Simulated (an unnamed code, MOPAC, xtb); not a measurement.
Spectroscopic constants of CF, multiplicity 2 (the spin of the measured ground state).

Constants: fifth-degree fit in 1/R to seven points, most abundant isotopes. In def2 and cc sets the state is the lowest found near the PBE0 minimum, followed along R.

Codes used: unnamed code (Gaussian orbitals); MOPAC for AM1, PM3, PM6, PM7 (differences of heats of formation); xtb for the GFN methods. Values without a source in brackets are computed. The GFN methods have no spin term and hold the electronic entropy of 300 K.

| level | r_e (Å) | ω_e (cm⁻¹) | B_e (cm⁻¹) | α_e (cm⁻¹) | D_e (eV) | dipole (D) |
|---|---|---|---|---|---|---|
| AM1 | 1.259 | 1542 | 1.45 | 0.0040 | - | - |
| PM3 | 1.259 | 1634 | 1.45 | 0.0088 | - | - |
| PM6 | 1.256 | 1349 | 1.45 | 0.015 | - | - |
| PM7 | 1.267 | 1512 | 1.43 | 0.013 | - | - |
| GFN1-xTB | 1.264 | 1421 | 1.43 | 0.018 | - | - |
| GFN2-xTB | 1.275 | 1390 | 1.41 | 0.018 | - | - |
| SVWN5/def2-TZVPP | 1.266 | 1327 | 1.43 | 0.018 | 7.28 | 0.98 |
| PBE/def2-TZVPP | 1.287 | 1258 | 1.38 | 0.018 | 6.30 | 0.86 |
| r2SCAN/def2-TZVPP | 1.278 | 1297 | 1.40 | 0.018 | 5.84 | 0.83 |
| B97M-V/def2-TZVPP | 1.270 | 1324 | 1.42 | 0.018 | 5.76 | 0.86 |
| B3LYP/def2-TZVPP | 1.275 | 1299 | 1.41 | 0.018 | 5.80 | 0.75 |
| PBE0/def2-TZVPP | 1.268 | 1339 | 1.42 | 0.018 | 5.84 | 0.80 |
| BHLYP/def2-TZVPP | 1.259 | 1375 | 1.45 | 0.018 | 5.27 | 0.68 |
| CAM-B3LYP/def2-TZVPP | 1.268 | 1339 | 1.43 | 0.018 | 5.87 | 0.77 |
| wB97X-V/def2-TZVPP | 1.274 | 1333 | 1.41 | 0.017 | 5.85 | 0.77 |
| wB97M-V/def2-TZVPP | 1.271 | 1333 | 1.42 | 0.018 | 5.85 | 0.79 |
| B2PLYP/def2-TZVPP | 1.276 | 1305 | 1.41 | 0.018 | 5.75 | - |
| CCSD/aug-cc-pVTZ | 1.274 | 1327 | 1.41 | 0.018 | 5.37 | - |
| CCSD/def2-TZVPP | 1.273 | 1340 | 1.42 | 0.017 | 5.34 | - |
| CCSD/aug-cc-pVQZ | 1.270 | 1333 | 1.42 | 0.018 | 5.47 | - |
| CCSD/def2-QZVPP | 1.269 | 1338 | 1.42 | 0.018 | 5.44 | - |
| CCSD(T)/aug-cc-pVTZ | 1.281 | 1296 | 1.40 | 0.018 | 5.57 | - |
| CCSD(T)/def2-TZVPP | 1.278 | 1312 | 1.40 | 0.018 | 5.53 | - |
| CCSD(T)/aug-cc-pVQZ | 1.276 | 1303 | 1.41 | 0.018 | 5.68 | - |
| CCSD(T)/def2-QZVPP | 1.275 | 1308 | 1.41 | 0.018 | 5.65 | - |
| CCSD(T)/CBS(aug-cc-pVTZ, aug-cc-pVQZ) | 1.274 | 1308 | 1.41 | 0.018 | - | - |
| CCSD(T)/CBS(def2-TZVPP, def2-QZVPP) | 1.274 | 1309 | 1.41 | 0.018 | - | - |

D_e counts from each atom's lowest state at the same level, without counterpoise or zero-point energy.

Correlated levels freeze the cores. CBS(a, b) extrapolates the correlation energy as X⁻³ and adds the Hartree–Fock energy of set b. The state that AM1, PM3, PM6, PM7 reach isn't checked; PM7 holds dispersion and hydrogen-bond terms.

Measured for the ground state: r_e 1.2718 Å [Huber and Herzberg (1979), NIST Chemistry WebBook]. ω_e 1307.9 cm-1, ω_e x_e 11.08 cm-1, B_e 1.4163 cm-1, α_e 0.01844 cm-1 [Irikura, J. Phys. Chem. Ref. Data 36, 389 (2007)]. dipole 0.65 D [compilation of Liu, Meijer and Pérez-Ríos].

The unnamed code is a program for electronic structure.
